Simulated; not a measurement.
# CH6AlB: a spread of methods and bases, part 2 of 2

Gaussian basis; the settings change from run to run.

## Step 7: B3LYP/aug-pcseg-2

This run has charge -1, multiplicity 2, restricted open-shell orbitals, coordinates scaled by 1.05, the search for lower states set to off.

in.yaml

```yaml
crystal:
  periodic: [false, false, false]
  atoms:
    - {symbol: C, position_ang: [-0.706116, 0.683550, -1.160755]}
    - {symbol: B, position_ang: [0.409337, 0.517132, 0.024312]}
    - {symbol: Al, position_ang: [0.706950, -1.256106, 1.350901]}
    - {symbol: H, position_ang: [-1.184351, -0.272634, -1.572263]}
    - {symbol: H, position_ang: [-0.375295, 1.358669, -2.028856]}
    - {symbol: H, position_ang: [-1.554655, 1.272015, -0.630242]}
    - {symbol: H, position_ang: [1.123956, 1.541321, 0.241368]}
    - {symbol: H, position_ang: [-0.168276, -1.455893, 2.766755]}
    - {symbol: H, position_ang: [1.841165, -2.436772, 0.990929]}
basis:
  gaussian: {orbitals: aug-pcseg-2}
total_charge: -1
magnetization: {spin_polarized: false, initial_magnetization: 1}
hamiltonian: {xc: {name: B3LYP}}
scf: {lower_state_search: off}
```

Launch:

```
dft run in.yaml --threads 2 --pin off --events-out ev --progress --plain --max-ram 4352MiB
```

Output (excerpt; [...] marks lines left out):

```text
Functional definition: B3LYP
  name "B3LYP"
  cite "Stephens, Devlin, Chabalowski & Frisch, J. Phys. Chem. 98, 11623 (1994) doi:10.1021/j100096a001"
  cite "Becke, Phys. Rev. A 38, 3098 (1988) doi:10.1103/PhysRevA.38.3098"
  cite "Lee, Yang & Parr, Phys. Rev. B 37, 785 (1988) doi:10.1103/PhysRevB.37.785"
  cite "Vosko, Wilk & Nusair, Can. J. Phys. 58, 1200 (1980) doi:10.1139/p80-159"
[...]
1108 factors; their error is unknown
[...]
mean field -8408.60185645 eV, -309.0104186694 hartree, gradient 6.3e-6 eV, S^2 0.750000; 0 other end points of the search recorded, 0 dependent functions left out
reference -8408.60215507 eV, -309.0104296435 hartree; 16, 15 occupied and 264, 265 virtual orbitals, 1108 factors
Total energy: -8408.60215507 eV, -309.0104296435 hartree
Checks for a lower state left out: stability, starts, cluster_reference, orbital_swaps, neighbouring_geometries, increment
```

Wall time 4.7 s (2 threads of AMD EPYC 9R45, shared host); peak memory 0.77 GiB.

## Step 8: B2GP-PLYP/def2-TZVPD

Options: charge -1, multiplicity 2, finite nuclei, relativity set to none.

in.yaml

```yaml
crystal:
  periodic: [false, false, false]
  atoms:
    - {symbol: C, position_ang: [-0.672491, 0.651000, -1.105481]}
    - {symbol: B, position_ang: [0.389844, 0.492507, 0.023154]}
    - {symbol: Al, position_ang: [0.673286, -1.196291, 1.286572]}
    - {symbol: H, position_ang: [-1.127953, -0.259652, -1.497394]}
    - {symbol: H, position_ang: [-0.357424, 1.293970, -1.932244]}
    - {symbol: H, position_ang: [-1.480624, 1.211443, -0.600231]}
    - {symbol: H, position_ang: [1.070434, 1.467924, 0.229874]}
    - {symbol: H, position_ang: [-0.160263, -1.386564, 2.635005]}
    - {symbol: H, position_ang: [1.753491, -2.320735, 0.943742]}
basis:
  gaussian: {orbitals: def2-TZVPD, nuclear_model: gaussian}
total_charge: -1
magnetization: {spin_polarized: true, initial_magnetization: 1}
hamiltonian: {xc: {name: B2GP-PLYP}, pseudopotentials: {relativity: none}}
output: {forces: true}
```

Launched as before.

Output (excerpt; [...] marks lines left out):

```text
Functional definition: B2GP-PLYP
  name "B2GP-PLYP"
  cite "Karton, Tarnopolsky, Lamère, Schatz & Martin, J. Phys. Chem. A 112, 12868 (2008) doi:10.1021/jp801805p"
  cite "Becke, Phys. Rev. A 38, 3098 (1988) doi:10.1103/PhysRevA.38.3098"
  cite "Lee, Yang & Parr, Phys. Rev. B 37, 785 (1988) doi:10.1103/PhysRevB.37.785"
[...]
1189 factors; integrals over basis functions are off by at most 9.2e-4 eV
[...]
mean field -8396.30123111 eV, -308.5583790260 hartree, gradient 3.8e-6 eV, S^2 0.756880; 11 other end points of the search recorded, 0 dependent functions left out
7 core orbitals not correlated: weight in the atoms' cores, before any rotation towards them, 1.000 or more for the frozen orbitals, at most 0.000 for the correlated occupied ones
reference -8396.30137354 eV, -308.5583842600 hartree; 9, 8 occupied and 155, 156 virtual orbitals, 1189 factors
second order -11.50511416 eV of doubles, -0.00000000 eV of singles
[...]
Total energy: -8400.44321464 eV, -308.7105941129 hartree
Atom 0 at    -0.672491     0.651000    -1.105481 Å, force    -0.299357     0.254697    -0.300012 eV/Å
Atom 1 at     0.389844     0.492507     0.023154 Å, force     0.327208    -0.173157     0.419305 eV/Å
Atom 2 at     0.673286    -1.196291     1.286572 Å, force    -0.152821    -0.294830     0.015973 eV/Å
Atom 3 at    -1.127953    -0.259652    -1.497394 Å, force     0.098778     0.021986     0.110627 eV/Å
Atom 4 at    -0.357424     1.293970    -1.932244 Å, force    -0.017026     0.047809    -0.102973 eV/Å
Atom 5 at    -1.480624     1.211443    -0.600231 Å, force     0.010520    -0.043575    -0.014625 eV/Å
Atom 6 at     1.070434     1.467924     0.229874 Å, force    -0.064995     0.246273    -0.262923 eV/Å
Atom 7 at    -0.160263    -1.386564     2.635005 Å, force    -0.096541     0.022629     0.172294 eV/Å
Atom 8 at     1.753491    -2.320735     0.943742 Å, force     0.194234    -0.081831    -0.037666 eV/Å
Dipole moment:    -0.297051     0.865435    -0.763562 e Å
```

It took 19 s on 2 threads of AMD EPYC 9R45, shared host; peak memory 0.91 GiB.

Largest force 0.559 eV/Å, ⟨S²⟩ 0.757.

## Step 9: wB97/cc-pVTZ

in.yaml, as its differences from that of step 8:

```diff
@@ -13,6 +13,4 @@
 basis:
-  gaussian: {orbitals: def2-TZVPD, nuclear_model: gaussian}
-total_charge: -1
-magnetization: {spin_polarized: true, initial_magnetization: 1}
-hamiltonian: {xc: {name: B2GP-PLYP}, pseudopotentials: {relativity: none}}
+  gaussian: {orbitals: cc-pVTZ}
+hamiltonian: {xc: {name: wB97}}
 output: {forces: true}
```

The command is unchanged.

Output (excerpt; [...] marks lines left out):

```text
Functional definition: wB97
  name "wB97"
  cite "Chai & Head-Gordon, J. Chem. Phys. 128, 084106 (2008) doi:10.1063/1.2834918"
  cite "Becke, J. Chem. Phys. 107, 8554 (1997) doi:10.1063/1.475007"
[...]
  # The coefficients of nought are those of the uniform gas.
[...]
      + integral(e_c_pw_opposite_spin*poly(b97_u_opposite, 1, cos1, cos2, cos3, cos4))
1009 factors; their error is unknown
369 factors; integrals over basis functions are off by at most 3.1e-5 eV
[...]
mean field -8406.82111350 eV, -308.9449775730 hartree, gradient 8.4e-5 eV, S^2 0.000000; 0 other end points of the search recorded, 0 dependent functions left out
[...]
reference -8406.82110067 eV, -308.9449771018 hartree; 15, 15 occupied and 163, 163 virtual orbitals, 1009 factors
Total energy: -8406.82110067 eV, -308.9449771018 hartree
Atom 0 at    -0.672491     0.651000    -1.105481 Å, force    -0.223317     0.105546    -0.156867 eV/Å
Atom 1 at     0.389844     0.492507     0.023154 Å, force     0.163466     0.021364     0.139801 eV/Å
Atom 2 at     0.673286    -1.196291     1.286572 Å, force     0.019379    -0.103519     0.078690 eV/Å
Atom 3 at    -1.127953    -0.259652    -1.497394 Å, force     0.017549     0.014858     0.000834 eV/Å
Atom 4 at    -0.357424     1.293970    -1.932244 Å, force    -0.006397    -0.040014     0.028264 eV/Å
Atom 5 at    -1.480624     1.211443    -0.600231 Å, force     0.054894    -0.043621    -0.035538 eV/Å
Atom 6 at     1.070434     1.467924     0.229874 Å, force    -0.014792    -0.007334    -0.013274 eV/Å
Atom 7 at    -0.160263    -1.386564     2.635005 Å, force     0.037291     0.005536    -0.058190 eV/Å
Atom 8 at     1.753491    -2.320735     0.943742 Å, force    -0.048073     0.047184     0.016280 eV/Å
Dipole moment:    -0.119162     0.153341    -0.175062 e Å
```

Run time: 2.6 s. Hardware: 2 threads of AMD EPYC 9R45, shared host; peak memory 0.28 GiB.

Largest force 0.293 eV/Å, dipole 1.26 D.

## Step 10: wPBEh/def2-mTZVP

This run has charge +1, multiplicity 2, restricted open-shell orbitals, atoms shaken by 0.15 Å, high accuracy.

in.yaml

```yaml
crystal:
  periodic: [false, false, false]
  atoms:
    - {symbol: C, position_ang: [-0.606702, 0.651253, -0.862133]}
    - {symbol: B, position_ang: [0.191612, 0.290812, 0.093904]}
    - {symbol: Al, position_ang: [0.739878, -0.705286, 1.269560]}
    - {symbol: H, position_ang: [-1.117551, -0.363413, -1.449572]}
    - {symbol: H, position_ang: [-0.348210, 1.436386, -1.906774]}
    - {symbol: H, position_ang: [-1.312332, 1.295423, -0.731228]}
    - {symbol: H, position_ang: [0.726873, 1.320528, 0.149490]}
    - {symbol: H, position_ang: [-0.452708, -1.485512, 2.479028]}
    - {symbol: H, position_ang: [1.940346, -2.139952, 1.121033]}
basis:
  gaussian: {orbitals: def2-mTZVP}
total_charge: 1
magnetization: {spin_polarized: false, initial_magnetization: 1}
hamiltonian: {xc: {name: wPBEh}}
accuracy: high
output: {forces: true}
```

Launched as before.

Output (excerpt; [...] marks lines left out):

```text
Functional definition: wPBEh
  name "wPBEh"
  cite "Heyd, Scuseria & Ernzerhof, J. Chem. Phys. 118, 8207 (2003) doi:10.1063/1.1564060"
  cite "Krukau, Vydrov, Izmaylov & Scuseria, J. Chem. Phys. 125, 224106 (2006) doi:10.1063/1.2404663"
  cite "Heyd & Scuseria, J. Chem. Phys. 120, 7274 (2004) doi:10.1063/1.1668634"
  cite "Ernzerhof & Perdew, J. Chem. Phys. 109, 3313 (1998) doi:10.1063/1.476928"
  cite "Perdew, Burke & Ernzerhof, Phys. Rev. Lett. 77, 3865 (1996) doi:10.1103/PhysRevLett.77.3865"
  parent pbe
[...]
1664 factors; integrals over basis functions are off by at most 3.9e-9 eV
117 factors; integrals over basis functions are off by at most 1.4e-9 eV
[...]
mean field -8386.20501324 eV, -308.1873498625 hartree, gradient 8.0e-8 eV, S^2 0.750000; 3 other end points of the search recorded, 0 dependent functions left out
[...]
reference -8386.20501766 eV, -308.1873500252 hartree; 15, 14 occupied and 63, 64 virtual orbitals, 1664 factors
Total energy: -8386.20501766 eV, -308.1873500252 hartree
Atom 0 at    -0.606702     0.651253    -0.862133 Å, force    -2.700594    -2.497604   -12.891882 eV/Å
Atom 1 at     0.191612     0.290812     0.093904 Å, force     0.689060     5.195140    -2.482373 eV/Å
Atom 2 at     0.739878    -0.705286     1.269560 Å, force     4.630378   -10.741719     9.747014 eV/Å
Atom 3 at    -1.117551    -0.363413    -1.449572 Å, force     0.894636     2.418479     1.088242 eV/Å
Atom 4 at    -0.348210     1.436386    -1.906774 Å, force     0.354802    -2.445144     2.443348 eV/Å
Atom 5 at    -1.312332     1.295423    -0.731228 Å, force    -5.318591     3.778471     1.954236 eV/Å
Atom 6 at     0.726873     1.320528     0.149490 Å, force     1.724393     0.906741     1.288217 eV/Å
Atom 7 at    -0.452708    -1.485512     2.479028 Å, force     0.783970     1.309777    -1.071985 eV/Å
Atom 8 at     1.940346    -2.139952     1.121033 Å, force    -1.058052     2.075859    -0.074817 eV/Å
Dipole moment:    -0.113087     0.512946    -0.203567 e Å
```

Run time: 4.8 s. Hardware: 2 threads of AMD EPYC 9R45, shared host; peak memory 0.37 GiB.

Largest force 15.226 eV/Å.

## Step 11: All runs side by side

```tsv
level	charge	multiplicity	geometry	functions	energy (eV)	time
PBE/cc-pVTZ-DK	0	1	shaken, point charge	178	-8412.410	0.8 s
RPBE/aug-cc-pVTZ	0	1	relaxed	280	-8407.924	1.7 s
B2GP-PLYP/cc-pVDZ	0	1	relaxed	76	-8399.239	1.3 s
r2SCAN50/x2c-TZVPPall	0	1	scaled	188	-8410.467	2 s
rPW86-PBE/aug-cc-pVTZ	0	1	shaken	280	-8419.353	4.2 s
B3LYP/aug-pcseg-2	-1	2	scaled	280	-8408.602	4.7 s
B2GP-PLYP/def2-TZVPD	-1	2	relaxed	171	-8400.443	19 s
wB97/cc-pVTZ	0	1	relaxed	178	-8406.821	2.6 s
wPBEh/def2-mTZVP	1	2	shaken	78	-8386.205	4.8 s
```

## Step 12: Results

This closing draws on all 2 parts.

```
                                         quantity                       value
                                             runs                           9
                                         quickest       PBE/cc-pVTZ-DK, 0.8 s
                                          slowest  B2GP-PLYP/def2-TZVPD, 19 s
spread of total energies, same state and geometry                      8.7 eV
                  dipole, same state and geometry              1.22 to 1.26 D
```

Run time spans a factor of 24, from PBE/cc-pVTZ-DK to B2GP-PLYP/def2-TZVPD. The jobs differ in tasks and options as well as level. At the PBE0-D4/def2-TZVP geometry and in the same state, runs without warnings or point charges leave forces up to 0.29 eV/Å (wB97/cc-pVTZ), against 5.0 eV/Å where the atoms were moved.
